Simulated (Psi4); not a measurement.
**PH2 (SMILES [PH2]): a chain of runs**

Wanted: a structure relaxation (doublet PH2, UCAM-B3LYP/def2-SVPD), then a single-point energy (singlet [PH2]+, CAM-B3LYP/def2-SVPD), then a geometry optimisation (singlet [PH2]+, CAM-B3LYP/def2-SVPD), then a single-point energy (singlet [PH2]−, CAM-B3LYP/def2-SVPD), then a structure relaxation (singlet [PH2]−, CAM-B3LYP/def2-SVPD) of H2P. 

The calculation is run with Psi4 1.11.

**Experimental background.**

NIST CCCBDB quotes, for the gas: adiabatic ionisation energy 9.82 eV.

How close the calculation comes is told below.

### 1 The structure to begin with

PH2: 3 atoms, total charge 0, spin state doublet. As SMILES, `[PH2]`. The shape is that of a PBE0-D4/def2-TZVP optimisation. The run starts from this shape.

Bond lengths: P1–H2 1.424 Å, P1–H3 1.424 Å. Angles: H2–P1–H3 91.5°.

### 2 A structure relaxation at UCAM-B3LYP/def2-SVPD (density fitting) (run 1)

File h2p.xyz:

```xyz
3
H2P
P      0.525730    -0.309370     0.258210
H      0.114640     1.051490     0.176750
H     -0.640370    -0.742120    -0.434970
```

File h2p.py:

```python
import psi4

psi4.set_memory(1600000000)
psi4.set_num_threads(1)
psi4.core.set_output_file('h2p.out', False)

with open('h2p.xyz') as f:
    atoms = ''.join(f.readlines()[2:])
molecule = psi4.geometry('0 2\n' + atoms + 'symmetry c1')

psi4.set_options({
    'reference': 'uks',
})

e_tot = psi4.optimize('cam-b3lyp/def2-SVPD')
print(f'cam-b3lyp/def2-SVPD energy: {e_tot:.10f} Eh')
print(molecule.to_string(dtype='xyz', units='Angstrom'))
```

Launch:

```console
python h2p.py
```

h2p.out:

```text
[...]
  Running in c1 symmetry.
[...]
  Nuclear repulsion =   11.408385682516982
[...]
  Multiplicity = 2
[...]
  Nalpha       = 9
  Nbeta        = 8
[...]
    Number of basis functions: 40
[...]
   @DF-UKS iter   1:  -342.38795898579332   -3.64431e-01   3.54205e-03 ADIIS/DIIS
[...]
   @DF-UKS iter   5:  -342.40236082102166   -1.76215e-12   8.15490e-09 DIIS
[...]
   @S^2 Observed:                7.549858777E-01
[...]
    Orbital Energies [Eh]
    ---------------------
    Alpha Occupied:
       1A    -77.144072     2A     -6.639907     3A     -4.811241
       4A     -4.804909     5A     -4.801693     6A     -0.713564
       7A     -0.447770     8A     -0.368258     9A     -0.308237
    Alpha Virtual:
      10A      0.058438    11A      0.070038    12A      0.132897
      13A      0.166592    14A      0.171574    15A      0.175898
      16A      0.197708    17A      0.211369    18A      0.270237
      19A      0.323779    20A      0.334560    21A      0.346829
      22A      0.355530    23A      0.358639    24A      0.606528
      25A      0.682605    26A      0.693644    27A      0.750026
[...]
  @DF-UKS Final Energy:  -342.40236082102166
   => Energetics <=
    Nuclear Repulsion Energy =             11.3717011612673033
    One-Electron Energy =                -495.3189505345753787
    Two-Electron Energy =                 159.6980235314679248
    DFT Exchange-Correlation Energy =     -18.1531349791815799
    Empirical Dispersion Energy =           0.0000000000000000
    VV10 Nonlocal Energy =                  0.0000000000000000
    Total Energy =                       -342.4023608210217162
[...]
 Multipole Moments:
 ------------------------------------------------------------------------------------
     Multipole            Electronic (a.u.)      Nuclear  (a.u.)        Total (a.u.)
 ------------------------------------------------------------------------------------
 L = 1.  Multiply by 2.5417464519 to convert [e a0] to [Debye]
 Dipole X            :          1.3949947           -1.5929846           -0.1979899
 Dipole Y            :         -0.7409915            0.8461595            0.1051680
 Dipole Z            :          0.0000000           -0.0000000            0.0000000
 Magnitude           :                                                    0.2241881
[...]
  -Total Gradient:
     Atom            X                  Y                   Z
    ------   -----------------  -----------------  -----------------
       1        0.000002991507    -0.000001582529    -0.000000000000
       2       -0.000000880846     0.000002233670    -0.000000000000
       3       -0.000002351501    -0.000000523211    -0.000000000000
[...]
    Final optimized geometry and variables:
    Molecular point group: c1
    Full point group: Cs
    Geometry (in Angstrom), charge = 0, multiplicity = 2:
    P            0.053578878356    -0.028459961332     0.000000000000
    H           -0.341628464827     1.344182426293    -0.000000000000
    H           -1.305025838509    -0.469514660964    -0.000000000000
[...]
```

The script printed:

```text
Some dependencies such as QCElemental have not yet finished migration to pydantic v2. If issues are encountered please downgrade pydantic or upgrade QCElemental as appropriate
Optimizer: Optimization complete!
cam-b3lyp/def2-SVPD energy: -342.4023608210 Eh
3
0 2 H2P
P                     0.053578878356    -0.028459961332     0.000000000000
H                    -0.341628464827     1.344182426293     0.000000000000
H                    -1.305025838509    -0.469514660964     0.000000000000
```

It took 9 s on 1 thread of AMD EPYC 7R43 (Zen 3), shared host; peak memory 0.3 GiB.

Step by step:

```tsv
step	energy from the first frame kept (eV)	largest force (eV/Å)
0	0.0000	0.1005
1	-0.0006	0.0089
2	-0.0006	0.0002
```

After the run. Bond lengths: P1–H2 1.428 Å, P1–H3 1.428 Å. Angles: H2–P1–H3 91.9°.

### 3 The singlet cation: the energy at CAM-B3LYP/def2-SVPD (density fitting) (run 2)

File h2p.xyz:

```xyz
3
H2P
P      0.525698    -0.309351     0.258194
H      0.117682     1.057249     0.179057
H     -0.642424    -0.748464    -0.436792
```

File calc.py:

```python
import psi4

psi4.set_memory(1600000000)
psi4.set_num_threads(1)
psi4.set_output_file('run.log', False)

with open('h2p.xyz') as f:
    atoms = ''.join(f.readlines()[2:])
mol = psi4.geometry('1 1\n' + atoms + 'symmetry c1')

psi4.set_options(dict(basis='def2-SVPD'))

result = psi4.energy("cam-b3lyp")
print('E =', round(result, 9))
for k, v in sorted(psi4.core.scalar_variables().items()):
    print(f'{k:45s} {v:18.10f}')
```

Launch:

```console
python calc.py
```

run.log:

```text
[...]
  Running in c1 symmetry.
[...]
  Nuclear repulsion =   11.371703833300318
[...]
  Multiplicity = 1
[...]
  Nalpha       = 8
  Nbeta        = 8
[...]
    Number of basis functions: 40
[...]
   @DF-RKS iter   1:  -342.02832397426840   -8.45236e-03   2.55500e-03 ADIIS/DIIS
[...]
   @DF-RKS iter   6:  -342.03832058583248   -5.56373e-08   6.73761e-07 DIIS
[...]
    Orbital Energies [Eh]
    ---------------------
    Doubly Occupied:
       1A    -77.530078     2A     -7.017703     3A     -5.193052
       4A     -5.179547     5A     -5.176244     6A     -1.021166
       7A     -0.751725     8A     -0.672181
[...]
  @DF-RKS Final Energy:  -342.03832058583248
   => Energetics <=
    Nuclear Repulsion Energy =             11.3717038333003178
    One-Electron Energy =                -489.3067129213881685
    Two-Electron Energy =                 153.8717379844419781
    DFT Exchange-Correlation Energy =     -17.9750494821866376
    Empirical Dispersion Energy =           0.0000000000000000
    VV10 Nonlocal Energy =                  0.0000000000000000
    Total Energy =                       -342.0383205858325368
[...]
 Multipole Moments:
 ------------------------------------------------------------------------------------
     Multipole            Electronic (a.u.)      Nuclear  (a.u.)        Total (a.u.)
 ------------------------------------------------------------------------------------
 L = 1.  Multiply by 2.5417464519 to convert [e a0] to [Debye]
 Dipole X            :          1.1835945           -1.5929838           -0.4093893
 Dipole Y            :         -0.6287006            0.8461596            0.2174590
 Dipole Z            :          0.0000000           -0.0000000            0.0000000
 Magnitude           :                                                    0.4635601
[...]
```

On the terminal:

```text
E = -342.038320586
CURRENT ENERGY                                   -342.0383205858
CURRENT REFERENCE ENERGY                         -342.0383205858
DD SOLVATION ENERGY                                 0.0000000000
DFT FUNCTIONAL TOTAL ENERGY                      -342.0383205858
DFT TOTAL ENERGY                                 -342.0383205858
DFT VV10 ENERGY                                     0.0000000000
DFT XC ENERGY                                     -17.9750494822
GRID ELECTRONS ALPHA                                8.0000011496
GRID ELECTRONS BETA                                 8.0000011496
GRID ELECTRONS TOTAL                               16.0000022991
NUCLEAR REPULSION ENERGY                           11.3717038333
ONE-ELECTRON ENERGY                              -489.3067129214
PCM POLARIZATION ENERGY                             0.0000000000
PE ENERGY                                           0.0000000000
SCF ITERATION ENERGY                             -342.0383205858
SCF ITERATIONS                                      6.0000000000
SCF TOTAL ENERGY                                 -342.0383205858
TWO-ELECTRON ENERGY                               153.8717379844
XC GRID RADIAL POINTS                              75.0000000000
XC GRID SPHERICAL POINTS                          302.0000000000
XC GRID TOTAL POINTS                            65837.0000000000
```

Run time: 2.7 s. Hardware: 1 thread of AMD EPYC 7R43 (Zen 3), shared host; peak memory 0.27 GiB.

### 4 The singlet cation: a structure relaxation at CAM-B3LYP/def2-SVPD (density fitting) (run 3)

h2p.xyz is that of step 3.

File h2p.py:

```python
import psi4

psi4.set_memory(1600000000)
psi4.set_num_threads(1)
psi4.core.set_output_file('run.log', False)

with open('h2p.xyz') as f:
    atoms = ''.join(f.readlines()[2:])
molecule = psi4.geometry('1 1\n' + atoms + 'symmetry c1')

psi4.set_options({
    'basis': 'def2-SVPD',
    'geom_maxiter': 50,
})

e_tot, wfn = psi4.optimize("cam-b3lyp", molecule=molecule, return_wfn=True)
print(f'cam-b3lyp energy: {e_tot:.10f} Eh')
print(molecule.to_string(dtype='xyz', units='Angstrom'))
```

Launch:

```console
python h2p.py
```

run.log:

```text
[...]
  Running in c1 symmetry.
[...]
  Nuclear repulsion =   11.371703833300318
[...]
  Multiplicity = 1
[...]
  Nalpha       = 8
  Nbeta        = 8
[...]
    Number of basis functions: 40
[...]
   @DF-RKS iter   1:  -342.02832397426840   -8.45236e-03   2.55500e-03 ADIIS/DIIS
[...]
   @DF-RKS iter  12:  -342.03835362577485   -5.68434e-13   5.28680e-09 DIIS
[...]
    Orbital Energies [Eh]
    ---------------------
    Doubly Occupied:
       1A    -77.530438     2A     -7.017863     3A     -5.193221
       4A     -5.179727     5A     -5.176409     6A     -1.019762
       7A     -0.751094     8A     -0.671216
[...]
  @DF-RKS Final Energy:  -342.03835362577485
   => Energetics <=
    Nuclear Repulsion Energy =             11.3236243197486353
    One-Electron Energy =                -489.2160781690489557
    Two-Electron Energy =                 153.8267329631387383
    DFT Exchange-Correlation Energy =     -17.9726327396132852
    Empirical Dispersion Energy =           0.0000000000000000
    VV10 Nonlocal Energy =                  0.0000000000000000
    Total Energy =                       -342.0383536257748460
[...]
 Multipole Moments:
 ------------------------------------------------------------------------------------
     Multipole            Electronic (a.u.)      Nuclear  (a.u.)        Total (a.u.)
 ------------------------------------------------------------------------------------
 L = 1.  Multiply by 2.5417464519 to convert [e a0] to [Debye]
 Dipole X            :          0.0000000           -0.0000000            0.0000000
 Dipole Y            :         -0.0000000           -0.0000000           -0.0000000
 Dipole Z            :          1.3391412           -1.8042227           -0.4650815
 Magnitude           :                                                    0.4650815
[...]
  -Total Gradient:
     Atom            X                  Y                   Z
    ------   -----------------  -----------------  -----------------
       1        0.000000004557     0.000000009309     0.000009775065
       2       -0.000000001671    -0.000002458408    -0.000005147332
       3       -0.000000002885     0.000002449099    -0.000005151351
[...]
    Final optimized geometry and variables:
    Molecular point group: c1
    Full point group: C2v
    Geometry (in Angstrom), charge = 1, multiplicity = 1:
    P            0.000000000000     0.000000000000     0.060683719578
    H            0.000000000000    -1.034861224836    -0.932504663941
    H           -0.000000000000     1.034861224836    -0.932504665339
[...]
```

Standard output:

```text
Some dependencies such as QCElemental have not yet finished migration to pydantic v2. If issues are encountered please downgrade pydantic or upgrade QCElemental as appropriate
Optimizer: Optimization complete!
cam-b3lyp energy: -342.0383536258 Eh
3
1 1 H2P
P                     0.000000000000     0.000000000000     0.060683719578
H                     0.000000000000    -1.034861224836    -0.932504663941
H                     0.000000000000     1.034861224836    -0.932504665339
```

Wall time 7.5 s (1 thread of AMD EPYC 7R43 (Zen 3), shared host); peak memory 0.3 GiB.

The path in brief:

```tsv
step	energy from the first frame kept (eV)	largest force (eV/Å)
0	0.0000	0.1370
1	-0.0009	0.0112
2	-0.0009	0.0005
```

After the run. Bond lengths: P1–H2 1.434 Å, P1–H3 1.434 Å. Angles: H2–P1–H3 92.4°.

### 5 The singlet anion: a single-point energy at CAM-B3LYP/def2-SVPD (density fitting) (run 4)

File job.py:

```python
import psi4

psi4.set_memory('1600 MB')
psi4.set_num_threads(1)
psi4.set_output_file('run.log', False)

geom = psi4.geometry("""
-1 1
P      0.99342524    -0.58458867     0.48791595
H      0.22238675     1.99791106     0.33836869
H     -1.21400542    -1.41439197    -0.82541725
units au
symmetry c1
""")

psi4.set_options(dict(basis='def2-SVPD'))

E, wfn = psi4.energy("CAM-B3LYP", return_wfn=True)
print('E =', round(E, 9))
```

Launch:

```console
python job.py
```

run.log:

```text
[...]
  Running in c1 symmetry.
[...]
  Nuclear repulsion =   11.371703830159481
[...]
  Multiplicity = 1
[...]
  Nalpha       = 9
  Nbeta        = 9
[...]
    Number of basis functions: 40
[...]
   @DF-RKS iter   1:  -342.32934919587956   -3.09478e-01   8.81533e-03 ADIIS/DIIS
[...]
   @DF-RKS iter   7:  -342.42873352634365   -1.27637e-08   2.08123e-07 DIIS
[...]
    Orbital Energies [Eh]
    ---------------------
    Doubly Occupied:
       1A    -76.822593     2A     -6.318926     3A     -4.487822
       4A     -4.485025     5A     -4.479869     6A     -0.406769
       7A     -0.169717     8A     -0.083240     9A      0.015247
[...]
  @DF-RKS Final Energy:  -342.42873352634365
   => Energetics <=
    Nuclear Repulsion Energy =             11.3717038301594808
    One-Electron Energy =                -500.4956976102155863
    Two-Electron Energy =                 164.9833455752936402
    DFT Exchange-Correlation Energy =     -18.2880853215812209
    Empirical Dispersion Energy =           0.0000000000000000
    VV10 Nonlocal Energy =                  0.0000000000000000
    Total Energy =                       -342.4287335263436489
[...]
 Multipole Moments:
 ------------------------------------------------------------------------------------
     Multipole            Electronic (a.u.)      Nuclear  (a.u.)        Total (a.u.)
 ------------------------------------------------------------------------------------
 L = 1.  Multiply by 2.5417464519 to convert [e a0] to [Debye]
 Dipole X            :          1.5987455           -1.5929838            0.0057618
 Dipole Y            :         -0.8492203            0.8461596           -0.0030607
 Dipole Z            :         -0.0000000           -0.0000000           -0.0000000
 Magnitude           :                                                    0.0065242
[...]
```

Standard output:

```text
E = -342.428733526
```

Wall time 2.8 s (1 thread of AMD EPYC 7R43 (Zen 3), shared host); peak memory 0.27 GiB.

### 6 The singlet anion: a structure relaxation at CAM-B3LYP/def2-SVPD (density fitting) (run 5)

File input.dat:

```
memory 1600 mb

molecule {
  -1 1
  P
  H 1 1.428403
  H 1 1.428403 2 91.92339
  units angstrom
  symmetry c1
}

set {
  geom_maxiter 50
}

E, wfn = optimize("cam-b3lyp/def2-SVPD", return_wfn=True)
```

Launch:

```console
psi4 -n 1 input.dat output.dat
```

output.dat:

```text
[...]
  Running in c1 symmetry.
[...]
  Nuclear repulsion =   11.371703553277234
[...]
  Multiplicity = 1
[...]
  Nalpha       = 9
  Nbeta        = 9
[...]
    Number of basis functions: 40
[...]
   @DF-RKS iter   1:  -342.32934922958049   -3.09478e-01   8.81533e-03 ADIIS/DIIS
[...]
   @DF-RKS iter   5:  -342.42879926869381   -4.09273e-12   9.57390e-09 DIIS
[...]
    Orbital Energies [Eh]
    ---------------------
    Doubly Occupied:
       1A    -76.824094     2A     -6.320063     3A     -4.488988
       4A     -4.486211     5A     -4.480987     6A     -0.405374
       7A     -0.167992     8A     -0.084045     9A      0.015025
[...]
  @DF-RKS Final Energy:  -342.42879926869381
   => Energetics <=
    Nuclear Repulsion Energy =             11.2975938254804156
    One-Electron Energy =                -500.3419403239710164
    Two-Electron Energy =                 164.9000749304850899
    DFT Exchange-Correlation Energy =     -18.2845277006882938
    Empirical Dispersion Energy =           0.0000000000000000
    VV10 Nonlocal Energy =                  0.0000000000000000
    Total Energy =                       -342.4287992686937514
[...]
 Multipole Moments:
 ------------------------------------------------------------------------------------
     Multipole            Electronic (a.u.)      Nuclear  (a.u.)        Total (a.u.)
 ------------------------------------------------------------------------------------
 L = 1.  Multiply by 2.5417464519 to convert [e a0] to [Debye]
 Dipole X            :         -0.0000000            0.0000000           -0.0000000
 Dipole Y            :         -0.0000000           -0.0000000           -0.0000000
 Dipole Z            :         -1.8438598            1.8219191           -0.0219407
 Magnitude           :                                                    0.0219407
[...]
  -Total Gradient:
     Atom            X                  Y                   Z
    ------   -----------------  -----------------  -----------------
       1        0.000000000000    -0.000000000026    -0.000003851716
       2        0.000000000000     0.000010180073     0.000001864932
       3        0.000000000000    -0.000010180047     0.000001864951
[...]
    Final optimized geometry and variables:
    Molecular point group: c1
    Full point group: C2v
    Geometry (in Angstrom), charge = -1, multiplicity = 1:
    P
    H             1    1.437877
    H             1    1.437877      2   91.545306
    Psi4 run time: 0:00:05.64
[...]
```

On the terminal:

```text
Optimizer: Optimization complete!
```

It took 6.9 s on 1 thread of AMD EPYC 7R43 (Zen 3), shared host; peak memory 0.3 GiB.

The path in brief:

```tsv
step	energy from the first frame kept (eV)	largest force (eV/Å)
0	0.0000	0.2757
1	-0.0018	0.0139
2	-0.0018	0.0005
```

After the run. Bond lengths: P1–H2 1.438 Å, P1–H3 1.438 Å. Angles: H2–P1–H3 91.5°.

### 7 Summary of results

| quantity | value |
| --- | --- |
| run 1, UCAM-B3LYP/def2-SVPD: total energy at the end | -342.40236 Eh |
| run 1, UCAM-B3LYP/def2-SVPD: dipole moment | 0.57 D |
| run 1, UCAM-B3LYP/def2-SVPD: HOMO energy (highest over α and β) | -8.39 eV |
| run 1, UCAM-B3LYP/def2-SVPD: LUMO energy (lowest over α and β) | -1.90 eV |
| run 1, UCAM-B3LYP/def2-SVPD: ⟨S²⟩ | 0.755 |
| singlet cation, run 2: total energy | -342.03832 Eh |
| singlet cation, run 2: HOMO energy | -18.29 eV |
| singlet cation, run 2: LUMO energy | -11.39 eV |
| singlet cation, run 2: HOMO–LUMO gap | 6.90 eV |
| singlet cation, run 3: total energy at the end | -342.03835 Eh |
| singlet cation, run 3: HOMO energy | -18.26 eV |
| singlet cation, run 3: LUMO energy | -11.39 eV |
| singlet cation, run 3: HOMO–LUMO gap | 6.88 eV |
| singlet anion, run 4: total energy | -342.42873 Eh |
| singlet anion, run 4: HOMO energy | 0.41 eV |
| singlet anion, run 4: LUMO energy | 7.04 eV |
| singlet anion, run 4: HOMO–LUMO gap (to an unbound level, set by the basis) | 6.63 eV |
| singlet anion, run 5: total energy at the end | -342.42880 Eh |
| singlet anion, run 5: HOMO energy | 0.41 eV |
| singlet anion, run 5: LUMO energy | 7.03 eV |
| singlet anion, run 5: HOMO–LUMO gap (to an unbound level, set by the basis) | 6.62 eV |
| adiabatic electron affinity (to the singlet anion, no zero-point term) | 0.719 eV |
| adiabatic ionisation energy (to the singlet cation, no zero-point term) | 9.905 eV |

The adiabatic electron affinity (to the singlet anion, no zero-point term) is 0.72 eV (69.4 kJ/mol). The adiabatic ionisation energy (to the singlet cation, no zero-point term) is 9.91 eV (956 kJ/mol). The measured adiabatic value is 9.82 eV (NIST CCCBDB), which includes the change in zero-point energy. The optimisation (run 1, UCAM-B3LYP/def2-SVPD) took 3 steps and changed the energy by -0.001 eV. The optimisation (singlet cation, run 3) took 3 steps and changed the energy by -0.001 eV. The HOMO (singlet anion, run 4) lies at positive energy, 0.41 eV; only total energies tell whether the electron is bound.
